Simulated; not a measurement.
# CH3F+ (doublet): one geometry, many settings, part 2 of 2

Gaussian basis; the settings change from run to run. The steps go on from the part before.

## (8) MP2 on UHF/cc-pVDZ

in.yaml reads:

```yaml
crystal:
  periodic: [false, false, false]
  atoms:
    - {symbol: C, position_ang: [-0.736572, -0.007618, 0.003592]}
    - {symbol: F, position_ang: [0.639728, 0.006617, -0.003120]}
    - {symbol: H, position_ang: [-1.104340, 1.020951, 0.007133]}
    - {symbol: H, position_ang: [-1.083963, -0.528956, 0.898437]}
    - {symbol: H, position_ang: [-1.092714, -0.525930, -0.889569]}
basis:
  gaussian: {orbitals: cc-pVDZ}
total_charge: 1
magnetization: {spin_polarized: true, initial_magnetization: 1}
correlation: {method: mp2, electrons: valence}
```

Command:

```sh
$ dft run in.yaml --threads 1 --pin off --events-out ev --progress --plain --max-ram 2393MiB
```

Log:

```text
Functional definition: HF
  name "HF"
  cite "Fock, Z. Phys. 61, 126 (1930) doi:10.1007/BF01340294"
  parent pbe
  exchange = exact_x
  correlation = 0
386 factors; integrals over basis functions are off by at most 1.2e-3 eV
mean field evaluation 1: about -3766.3804 eV, gradient 3.3e1 eV
mean field evaluation 2: about -3766.4748 eV, gradient 3.3e1 eV
mean field evaluation 4: about -3770.5282 eV, gradient 2.9e0 eV
mean field evaluation 8: about -3770.6992 eV, gradient 2.0e0 eV
mean field evaluation 16: about -3771.3146 eV, gradient 9.1e-3 eV
mean field evaluation 32: about -3771.3146 eV, gradient 1.2e-3 eV
mean field evaluation 64: about -3771.3146 eV, gradient 2.5e-6 eV
mean field evaluation 96: about -3771.3141 eV, gradient 1.2e-1 eV
mean field evaluation 128: about -3771.3146 eV, gradient 1.4e-2 eV
mean field evaluation 160: about -3770.5675 eV, gradient 2.2e0 eV
mean field -3771.31468788 eV, -138.5932584907 hartree, gradient 7.5e-10 eV, S^2 0.760174; 10 other end points of the search recorded, 0 dependent functions left out
2 core orbitals not correlated: weight in the atoms' cores, before any rotation towards them, 1.000 or more for the frozen orbitals, at most 0.000 for the correlated occupied ones
reference -3771.31468788 eV, -138.5932584907 hartree; 7, 6 occupied and 34, 35 virtual orbitals, 386 factors
second order -7.89941465 eV of doubles, -0.00000000 eV of singles
Total energy: -3779.21410253 eV, -138.8835566247 hartree
```

Run time: 1.1 s. Hardware: 1 thread of Arm Neoverse V2, shared host.

From the report: ⟨S²⟩ of the determinant 0.760 (pure doublet: 0.75).

## (9) BCCD(T) on UHF/cc-pVDZ

Changes to in.yaml since step 8:

```diff
@@ -12,2 +12,5 @@
 magnetization: {spin_polarized: true, initial_magnetization: 1}
-correlation: {method: mp2, electrons: valence}
+hamiltonian: {pseudopotentials: {relativity: scalar}}
+correlation: {method: bccd_t, electrons: valence, diis_vectors: 4}
+accuracy: high
+scf: {lower_state_search: off}
```

Launched as before.

Log:

```text
Functional definition: HF
  name "HF"
  cite "Fock, Z. Phys. 61, 126 (1930) doi:10.1007/BF01340294"
  parent pbe
  exchange = exact_x
  correlation = 0
these checks for a lower state are left out or cut short: stability, starts, cluster_reference, orbital_swaps, neighbouring_geometries, increment
945 factors; integrals over basis functions are off by at most 3.0e-9 eV
mean field evaluation 1: about -3768.9591 eV, gradient 3.3e1 eV
mean field evaluation 2: about -3769.0476 eV, gradient 3.3e1 eV
mean field evaluation 4: about -3773.1152 eV, gradient 2.9e0 eV
mean field evaluation 8: about -3773.2818 eV, gradient 2.0e0 eV
mean field evaluation 16: about -3773.9045 eV, gradient 8.8e-3 eV
mean field -3773.90449244 eV, -138.6884320528 hartree, gradient 4.3e-8 eV, S^2 0.760162; 0 other end points of the search recorded, 0 dependent functions left out
2 core orbitals not correlated: weight in the atoms' cores, before any rotation towards them, 1.000 or more for the frozen orbitals, at most 0.000 for the correlated occupied ones
reference -3773.90449244 eV, -138.6884320528 hartree; 7, 6 occupied and 34, 35 virtual orbitals, 945 factors
second order -7.89676390 eV of doubles, -0.00000000 eV of singles
cycle   1  -8.49855653 eV  change   -6.0e-1 eV  update   8.8e-2
cycle   2  -8.89946743 eV  change   -4.0e-1 eV  update   4.4e-2
cycle   3  -9.03619519 eV  change   -1.4e-1 eV  update   4.0e-2
cycle   4  -9.03918208 eV  change   -3.0e-3 eV  update   2.8e-2
cycle   5  -9.03223024 eV  change    7.0e-3 eV  update   1.3e-2
cycle   6  -8.99582660 eV  change    3.6e-2 eV  update   5.3e-3
cycle   7  -9.00442350 eV  change   -8.6e-3 eV  update   1.9e-3
cycle   8  -9.00095255 eV  change    3.5e-3 eV  update   5.7e-4
cycle   9  -9.00162537 eV  change   -6.7e-4 eV  update   1.6e-4
cycle  10  -9.00150461 eV  change    1.2e-4 eV  update   7.6e-5
cycle  11  -9.00148192 eV  change    2.3e-5 eV  update   3.1e-5
cycle  12  -9.00147778 eV  change    4.1e-6 eV  update   1.3e-5
cycle  13  -9.00147317 eV  change    4.6e-6 eV  update   3.8e-6
cycle  14  -9.00147552 eV  change   -2.4e-6 eV  update   1.8e-6
cycle  15  -9.00147507 eV  change    4.6e-7 eV  update   6.1e-7
cycle  16  -9.00147488 eV  change    1.9e-7 eV  update   2.1e-7
cycle  17  -9.00147491 eV  change   -3.9e-8 eV  update   9.9e-8
cycle  18  -9.00147493 eV  change   -2.0e-8 eV  update   5.5e-8
cycle  19  -9.00147501 eV  change   -7.7e-8 eV  update   3.1e-8
cycle  20  -9.00147505 eV  change   -3.6e-8 eV  update   8.0e-8
cycle  21  -9.00147503 eV  change    1.9e-8 eV  update   3.2e-8
cycle  22  -9.00147500 eV  change    2.9e-8 eV  update   1.9e-8
cycle  23  -9.00147499 eV  change    5.8e-9 eV  update   1.2e-8
cycle  24  -9.00147499 eV  change    6.1e-9 eV  update   4.2e-9
cycle  25  -9.00147499 eV  change    1.5e-9 eV  update   1.3e-9
cycle  26  -9.00147498 eV  change   2.3e-10 eV  update  3.9e-10
perturbative correction -0.25114214 eV, -0.0092293035 hartree
Total energy: -3783.15710957 eV, -139.0284594605 hartree
Relativity: scalar
Checks for a lower state left out: stability, starts, cluster_reference, orbital_swaps, neighbouring_geometries, increment
```

Wall time 2.9 s (1 thread of Arm Neoverse V2, shared host).

From the report: ⟨S²⟩ of the determinant 0.760 (pure doublet: 0.75); correlation -9.2526 eV; largest double amplitude 0.06.

## (10) BCCD/cc-pVDZ

Changes to in.yaml since step 9:

```diff
@@ -11,6 +11,4 @@
 total_charge: 1
-magnetization: {spin_polarized: true, initial_magnetization: 1}
-hamiltonian: {pseudopotentials: {relativity: scalar}}
-correlation: {method: bccd_t, electrons: valence, diis_vectors: 4}
-accuracy: high
-scf: {lower_state_search: off}
+magnetization: {spin_polarized: false, initial_magnetization: 1}
+hamiltonian: {xc: {name: PBE}}
+correlation: {method: bccd, electrons: outside_noble_gas, diis_vectors: 1}
```

Launched as before.

Log:

```text
Functional definition: PBE
  name "PBE"
  cite "Perdew, Burke & Ernzerhof, Phys. Rev. Lett. 77, 3865 (1996) doi:10.1103/PhysRevLett.77.3865"
  parent pbe
  parameter kappa = 0.804
  parameter beta = 0.06672455060314922
  exchange = pbe_x(kappa = kappa, mu = beta*pi^2/3)
  correlation = pbe_c(beta = beta)
386 factors; integrals over basis functions are off by at most 1.2e-3 eV
mean field evaluation 1: about -3778.1105 eV, gradient 6.3e1 eV
mean field evaluation 2: about -3778.1012 eV, gradient 6.3e1 eV
mean field evaluation 4: about -3782.9398 eV, gradient 3.3e1 eV
mean field evaluation 8: about -3785.7711 eV, gradient 4.9e0 eV
mean field evaluation 16: about -3785.8467 eV, gradient 2.7e-4 eV
mean field evaluation 32: about -3785.8451 eV, gradient 5.5e-2 eV
mean field evaluation 64: about -3785.8466 eV, gradient 5.5e-2 eV
mean field -3785.84674034 eV, -139.1273015683 hartree, gradient 3.5e-6 eV, S^2 0.750000; 6 other end points of the search recorded, 0 dependent functions left out
mean field evaluation 96: about -3771.3146 eV, gradient 2.9e-4 eV
mean field evaluation 128: about -3771.3147 eV, gradient 2.0e-3 eV
mean field evaluation 160: about -3771.3142 eV, gradient 1.9e-1 eV
2 core orbitals not correlated: weight in the atoms' cores, before any rotation towards them, 1.000 or more for the frozen orbitals, at most 0.000 for the correlated occupied ones
reference -3770.22074186 eV, -138.5530567160 hartree; 7, 6 occupied and 34, 35 virtual orbitals, 386 factors
second order -9.50474065 eV of doubles, -0.45462160 eV of singles
cycle   1  -9.71838427 eV  change   -5.3e-1 eV  update   6.1e-2
cycle   2  -9.97692030 eV  change   -2.6e-1 eV  update   2.2e-2
cycle   3  -10.02092299 eV  change   -4.4e-2 eV  update   1.3e-2
cycle   4  -10.05066732 eV  change   -3.0e-2 eV  update   7.9e-3
cycle   5  -10.05497255 eV  change   -4.3e-3 eV  update   6.4e-3
cycle   6  -10.05892865 eV  change   -4.0e-3 eV  update   4.4e-3
cycle   7  -10.05855633 eV  change    3.7e-4 eV  update   3.5e-3
cycle   8  -10.05853142 eV  change    2.5e-5 eV  update   2.2e-3
cycle   9  -10.05802747 eV  change    5.0e-4 eV  update   1.7e-3
cycle  10  -10.05788810 eV  change    1.4e-4 eV  update   1.2e-3
cycle  11  -10.05764664 eV  change    2.4e-4 eV  update   1.0e-3
cycle  12  -10.05756882 eV  change    7.8e-5 eV  update   6.5e-4
cycle  13  -10.05745605 eV  change    1.1e-4 eV  update   5.1e-4
cycle  14  -10.05742211 eV  change    3.4e-5 eV  update   3.3e-4
cycle  15  -10.05736945 eV  change    5.3e-5 eV  update   2.7e-4
cycle  16  -10.05734071 eV  change    2.9e-5 eV  update   1.9e-4
cycle  17  -10.05730090 eV  change    4.0e-5 eV  update   1.5e-4
cycle  18  -10.05728554 eV  change    1.5e-5 eV  update   9.6e-5
cycle  19  -10.05727046 eV  change    1.5e-5 eV  update   7.6e-5
cycle  20  -10.05726279 eV  change    7.7e-6 eV  update   5.3e-5
cycle  21  -10.05725254 eV  change    1.0e-5 eV  update   4.4e-5
cycle  22  -10.05724729 eV  change    5.3e-6 eV  update   2.9e-5
cycle  23  -10.05724175 eV  change    5.5e-6 eV  update   2.3e-5
cycle  24  -10.05723970 eV  change    2.1e-6 eV  update   1.5e-5
cycle  25  -10.05723720 eV  change    2.5e-6 eV  update   1.2e-5
cycle  26  -10.05723644 eV  change    7.6e-7 eV  update   8.4e-6
WARN: these amplitudes may be one of several solutions (largest doubles amplitude 0.06, level shift 4.04 eV)
Total energy: -3780.27797830 eV, -138.9226533381 hartree
```

Run time: 6.5 s. Hardware: 1 thread of Arm Neoverse V2, shared host.

From the report: correlation -10.0572 eV; largest double amplitude 0.06. The report flags that the cluster equations may have other roots.

## (11) The runs in one table

Where basis and cores are those of an earlier UCCSDT(Q)/cc-pVDZ run (-3780.6136 eV), and the state is the same kind, the miss against it is given. † marks a result that the program doubts.

```
                                           level         correlated  functions  energy (eV)  from UCCSDT(Q) (meV)    time
                                      HF/cc-pVDZ                            43   -3771.1438                9469.8  0.96 s
                              MP2 on UHF/cc-pVDZ  outside noble gas         43   -3779.2141                1399.5   1.2 s
                                       HF/6-31G*                            36   -3771.0473                        0.54 s
                           NEVPT2(1,2)/cc-pVDZ †  outside noble gas         43   -3779.1719                1441.7   1.1 s
                        MP2 on ROHF/def2-mTZVP †            valence         47   -3780.1296                         2.3 s
NEVPT2(11,7)/def2-SVP (mean of several states) †            valence         43   -3771.6331                           2 s
                              MP2 on UHF/cc-pVDZ            valence         43   -3779.2141                1399.5   1.1 s
         BCCD(T) on UHF/cc-pVDZ (relativity set)            valence         43   -3783.1571                         2.9 s
                BCCD/cc-pVDZ (on PBE orbitals) †  outside noble gas         43   -3780.2780                 335.7   6.5 s
```

## (12) Outcome

The summary covers parts 1 to 2.

| quantity | value |
| --- | --- |
| runs | 9 |
| quickest | HF/6-31G*, 0.54 s |
| slowest | BCCD/cc-pVDZ (on PBE orbitals) †, 6.5 s |

What this shows: Total energies in different bases, with other cores or another treatment of relativity can't be set against each other. BCCD/cc-pVDZ (on PBE orbitals) † took 12 times as long as HF/6-31G*; the jobs differ in more than the method. Among the correlated runs with a miss given, it spans +336 to +1442 meV. Hartree-Fock, CASSCF and CASCI lack dynamic correlation by design. Cores frozen from Kohn-Sham orbitals shift the total energy.
